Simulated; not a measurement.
**C3HFO: Born-Oppenheimer dynamics**

What does C3HFO do in its first 60 fs at constant energy, with the temperature set to 500 K?

Method: PBE/6-31G*; program: unnamed code, Gaussian basis.

**1. Structure used throughout**

The structure was relaxed beforehand with PBE0-D4 in a triple-zeta def2 set.

SMILES `O=CC#CF`, 6 atoms, charge 0, spin multiplicity 1.

Atoms are counted from 1 here; the program's logs count them from 0.

Bond lengths: O1–C2 1.202 Å, C2–C3 1.443 Å, C2–H6 1.106 Å, C3–C4 1.198 Å, C4–F5 1.263 Å. Angles: O1–C2–C3 124.0°, O1–C2–H6 121.7°, C3–C2–H6 114.3°, C2–C3–C4 177.3°, C3–C4–F5 178.9°.

Coordinates:

```xyz
6

O     0.45075   -1.59133    1.27535
C    -0.00167   -0.50706    1.02176
C     0.02508    0.09235   -0.29007
C     0.02101    0.63509   -1.35810
F     0.02754    1.18894   -2.49322
H    -0.48052    0.11810    1.79808
```

**2. The run**

Contents of in.yaml:

```yaml
crystal:
  periodic: [false, false, false]
  atoms:
    - {symbol: O, position_ang: [0.450753, -1.591326, 1.275354]}
    - {symbol: C, position_ang: [-0.001665, -0.507060, 1.021760]}
    - {symbol: C, position_ang: [0.025085, 0.092351, -0.290069]}
    - {symbol: C, position_ang: [0.021006, 0.635091, -1.358098]}
    - {symbol: F, position_ang: [0.027537, 1.188941, -2.493224]}
    - {symbol: H, position_ang: [-0.480515, 0.118102, 1.798076]}
basis:
  gaussian: {orbitals: "6-31G*"}
hamiltonian: {xc: {name: PBE}}
md: {timestep: 2 fs, n_steps: 30, ensemble: nve, temperature: 500, initial_velocities: maxwell_boltzmann, seed: 183}
```

On the command line:

```console
$ dft run in.yaml --threads 2 --pin off --events-out ev --progress --plain --max-ram 4352MiB
```

Output:

```text
Functional definition: PBE
  name "PBE"
  cite "Perdew, Burke & Ernzerhof, Phys. Rev. Lett. 77, 3865 (1996) doi:10.1103/PhysRevLett.77.3865"
  parent pbe
  parameter kappa = 0.804
  parameter beta = 0.06672455060314922
  exchange = pbe_x(kappa = kappa, mu = beta*pi^2/3)
  correlation = pbe_c(beta = beta)
788 factors; their error is unknown
mean field evaluation 1: about -7872.3982 eV, gradient 5.6e1 eV
mean field evaluation 2: about -7837.0505 eV, gradient 1.3e2 eV
mean field evaluation 4: about -7878.6917 eV, gradient 1.2e1 eV
mean field evaluation 8: about -7879.0445 eV, gradient 3.1e-1 eV
mean field evaluation 16: about -7878.9943 eV, gradient 3.6e-5 eV
mean field -7878.99430125 eV, -289.5476999968 hartree, gradient 3.6e-5 eV, S^2 0.000000; 0 other end points of the search recorded, 0 dependent functions left out
the calculation of the forces begins
reference -7878.99431803 eV, -289.5477006136 hartree; 18, 18 occupied and 59, 59 virtual orbitals, 788 factors
md step     0: t =     0.00 fs  T =   500.0 K  F+E_penalty+E_count = -7878.99430125 eV  E_kin = 0.258520 eV  conserved = -7878.73578125 eV  (29 SCF iters)
these checks for a lower state are left out or cut short: starts, cluster_reference, orbital_swaps, neighbouring_geometries, increment
788 factors; their error is unknown
mean field -7878.97834111 eV, -289.5471134724 hartree, gradient 1.7e-5 eV, S^2 0.000000; 0 other end points of the search recorded, 0 dependent functions left out
the calculation of the forces begins
reference -7878.97835808 eV, -289.5471140961 hartree; 18, 18 occupied and 59, 59 virtual orbitals, 788 factors
md step     1: t =     2.00 fs  T =   480.1 K  F+E_penalty+E_count = -7878.97834111 eV  E_kin = 0.248208 eV  conserved = -7878.73013345 eV  (31 SCF iters)
these checks for a lower state are left out or cut short: starts, cluster_reference, orbital_swaps, neighbouring_geometries, increment
788 factors; their error is unknown
mean field evaluation 32: about -7878.9087 eV, gradient 1.9e-5 eV
mean field -7878.90874248 eV, -289.5445557699 hartree, gradient 1.9e-5 eV, S^2 0.000000; 0 other end points of the search recorded, 0 dependent functions left out
the calculation of the forces begins
reference -7878.90875944 eV, -289.5445563931 hartree; 18, 18 occupied and 59, 59 virtual orbitals, 788 factors
md step     2: t =     4.00 fs  T =   361.5 K  F+E_penalty+E_count = -7878.90874248 eV  E_kin = 0.186896 eV  conserved = -7878.72184695 eV  (32 SCF iters)
[... from here on, the SCF cycles and remarks between the steps are left out ...]
md step     3: t =     6.00 fs  T =   339.2 K  F+E_penalty+E_count = -7878.90404742 eV  E_kin = 0.175403 eV  conserved = -7878.72864466 eV  (31 SCF iters)
md step     4: t =     8.00 fs  T =   297.1 K  F+E_penalty+E_count = -7878.87983190 eV  E_kin = 0.153589 eV  conserved = -7878.72624241 eV  (32 SCF iters)
md step     5: t =    10.00 fs  T =   323.7 K  F+E_penalty+E_count = -7878.89026135 eV  E_kin = 0.167387 eV  conserved = -7878.72287478 eV  (32 SCF iters)
md step     6: t =    12.00 fs  T =   435.6 K  F+E_penalty+E_count = -7878.95872484 eV  E_kin = 0.225221 eV  conserved = -7878.73350375 eV  (32 SCF iters)
md step     7: t =    14.00 fs  T =   406.8 K  F+E_penalty+E_count = -7878.93714024 eV  E_kin = 0.210333 eV  conserved = -7878.72680727 eV  (32 SCF iters)
md step     8: t =    16.00 fs  T =   345.2 K  F+E_penalty+E_count = -7878.90466561 eV  E_kin = 0.178467 eV  conserved = -7878.72619859 eV  (32 SCF iters)
md step     9: t =    18.00 fs  T =   260.8 K  F+E_penalty+E_count = -7878.86634519 eV  E_kin = 0.134862 eV  conserved = -7878.73148279 eV  (31 SCF iters)
md step    10: t =    20.00 fs  T =   141.5 K  F+E_penalty+E_count = -7878.78812506 eV  E_kin = 0.073137 eV  conserved = -7878.71498764 eV  (32 SCF iters)
md step    11: t =    22.00 fs  T =   196.5 K  F+E_penalty+E_count = -7878.83657429 eV  E_kin = 0.101615 eV  conserved = -7878.73495886 eV  (33 SCF iters)
md step    12: t =    24.00 fs  T =   168.7 K  F+E_penalty+E_count = -7878.81382810 eV  E_kin = 0.087204 eV  conserved = -7878.72662436 eV  (31 SCF iters)
md step    13: t =    26.00 fs  T =   131.1 K  F+E_penalty+E_count = -7878.78607323 eV  E_kin = 0.067759 eV  conserved = -7878.71831453 eV  (32 SCF iters)
md step    14: t =    28.00 fs  T =   261.1 K  F+E_penalty+E_count = -7878.86690157 eV  E_kin = 0.135017 eV  conserved = -7878.73188470 eV  (32 SCF iters)
md step    15: t =    30.00 fs  T =   280.8 K  F+E_penalty+E_count = -7878.87667857 eV  E_kin = 0.145189 eV  conserved = -7878.73148957 eV  (31 SCF iters)
md step    16: t =    32.00 fs  T =   237.4 K  F+E_penalty+E_count = -7878.84356383 eV  E_kin = 0.122745 eV  conserved = -7878.72081880 eV  (31 SCF iters)
md step    17: t =    34.00 fs  T =   296.1 K  F+E_penalty+E_count = -7878.88334671 eV  E_kin = 0.153110 eV  conserved = -7878.73023657 eV  (31 SCF iters)
md step    18: t =    36.00 fs  T =   309.7 K  F+E_penalty+E_count = -7878.88347415 eV  E_kin = 0.160117 eV  conserved = -7878.72335739 eV  (29 SCF iters)
md step    19: t =    38.00 fs  T =   376.4 K  F+E_penalty+E_count = -7878.92018614 eV  E_kin = 0.194603 eV  conserved = -7878.72558341 eV  (32 SCF iters)
md step    20: t =    40.00 fs  T =   448.7 K  F+E_penalty+E_count = -7878.96461837 eV  E_kin = 0.231977 eV  conserved = -7878.73264174 eV  (32 SCF iters)
md step    21: t =    42.00 fs  T =   416.3 K  F+E_penalty+E_count = -7878.93715847 eV  E_kin = 0.215253 eV  conserved = -7878.72190503 eV  (32 SCF iters)
md step    22: t =    44.00 fs  T =   425.7 K  F+E_penalty+E_count = -7878.95352938 eV  E_kin = 0.220092 eV  conserved = -7878.73343691 eV  (31 SCF iters)
md step    23: t =    46.00 fs  T =   361.8 K  F+E_penalty+E_count = -7878.91220706 eV  E_kin = 0.187049 eV  conserved = -7878.72515758 eV  (32 SCF iters)
md step    24: t =    48.00 fs  T =   331.8 K  F+E_penalty+E_count = -7878.89009210 eV  E_kin = 0.171537 eV  conserved = -7878.71855510 eV  (31 SCF iters)
md step    25: t =    50.00 fs  T =   470.9 K  F+E_penalty+E_count = -7878.97630496 eV  E_kin = 0.243461 eV  conserved = -7878.73284378 eV  (31 SCF iters)
md step    26: t =    52.00 fs  T =   473.2 K  F+E_penalty+E_count = -7878.97823858 eV  E_kin = 0.244678 eV  conserved = -7878.73356032 eV  (31 SCF iters)
md step    27: t =    54.00 fs  T =   370.5 K  F+E_penalty+E_count = -7878.90988821 eV  E_kin = 0.191567 eV  conserved = -7878.71832140 eV  (31 SCF iters)
md step    28: t =    56.00 fs  T =   369.8 K  F+E_penalty+E_count = -7878.92608287 eV  E_kin = 0.191212 eV  conserved = -7878.73487114 eV  (32 SCF iters)
md step    29: t =    58.00 fs  T =   240.8 K  F+E_penalty+E_count = -7878.84905229 eV  E_kin = 0.124497 eV  conserved = -7878.72455526 eV  (33 SCF iters)
these checks for a lower state are left out or cut short: starts, cluster_reference, orbital_swaps, neighbouring_geometries, increment
788 factors; their error is unknown
mean field -7878.79171857 eV, -289.5402552205 hartree, gradient 8.4e-6 eV, S^2 0.000000; 0 other end points of the search recorded, 0 dependent functions left out
the calculation of the forces begins
reference -7878.79173517 eV, -289.5402558307 hartree; 18, 18 occupied and 59, 59 virtual orbitals, 788 factors
788 factors; their error is unknown
mean field evaluation 256: about -7878.6151 eV, gradient 1.2e1 eV
mean field -7878.79171857 eV, -289.5402552205 hartree, gradient 1.4e-5 eV, S^2 0.000000; 1 other end points of the search recorded, 0 dependent functions left out
the calculation of the forces begins
reference -7878.79173517 eV, -289.5402558307 hartree; 18, 18 occupied and 59, 59 virtual orbitals, 788 factors
md step    30: t =    60.00 fs  T =   139.9 K  F+E_penalty+E_count = -7878.79171857 eV  E_kin = 0.072357 eV  conserved = -7878.71936202 eV  (29 SCF iters)
Total energy: -7878.79173517 eV, -289.5402558307 hartree
Atom 0 at     0.452042    -1.579687     1.331452 Å, force     0.023543    -0.136224     0.841837 eV/Å
Atom 1 at     0.002025    -0.484239     1.036096 Å, force    -0.497619     0.471758     0.298074 eV/Å
Atom 2 at    -0.041198    -0.045320    -0.324114 Å, force     0.564049     2.129944    -2.963931 eV/Å
Atom 3 at     0.151326     0.565154    -1.407216 Å, force    -1.235484    -0.413472     1.349677 eV/Å
Atom 4 at    -0.017041     1.285854    -2.495336 Å, force     0.504937    -0.936211     1.016617 eV/Å
Atom 5 at    -0.467782     0.308647     1.767616 Å, force     0.640573    -1.115795    -0.542275 eV/Å
Dipole moment:    -0.137479     0.458405    -0.200849 e Å
```

It took 12 s on 2 threads of Intel Xeon 6975P-C, shared host.

**3. Frames and traces**

One row in 2; energies are counted from the first frame:

```
time (fs)  T (K)  potential (meV)  conserved (meV)  C2–C3 (Å)
      0.0    500              0.0             0.00      1.443
      4.0    361             85.6            13.93      1.375
      8.0    297            114.5             9.54      1.376
     12.0    436             35.6             2.28      1.431
     16.0    345             89.6             9.58      1.479
     20.0    141            206.2            20.79      1.515
     24.0    169            180.5             9.16      1.521
     28.0    261            127.4             3.90      1.491
     32.0    237            150.7            14.96      1.450
     36.0    310            110.8            12.42      1.437
     40.0    449             29.7             3.14      1.447
     44.0    426             40.8             2.34      1.438
     48.0    332            104.2            17.23      1.434
     52.0    473             16.1             2.22      1.458
     56.0    370             68.2             0.91      1.451
     60.0    140            202.6            16.42      1.430
```

Positions (Å) and forces (eV/Å) at 60.0 fs:

```xyz
6

O     0.452   -1.580    1.331    0.024   -0.136    0.842
C     0.002   -0.484    1.036   -0.498    0.472    0.298
C    -0.041   -0.045   -0.324    0.564    2.130   -2.964
C     0.151    0.565   -1.407   -1.235   -0.413    1.350
F    -0.017    1.286   -2.495    0.505   -0.936    1.017
H    -0.468    0.309    1.768    0.641   -1.116   -0.542
```

**4. Summary of results**

| quantity | value |
| --- | --- |
| length | 30 steps of 2.0 fs |
| temperature, first and last frame | 500, 140 K |
| temperature, second half | mean 347 K, from 140 to 473 K |
| swing of the potential | 208 meV |
| largest change of the conserved energy | 20.79 meV |
| range of C2–C3 | 1.364 to 1.522 Å |

What this shows: The temperature starts at 500 K and ranges from 131 to 500 K; in so small a system it swings widely. The conserved energy moves by 20.79 meV, 10.0 % of the potential's swing: the step is long for the fastest motion. C2–C3 swings most, by 0.16 Å; no bond breaks. A run of 60 fs gives no averages.
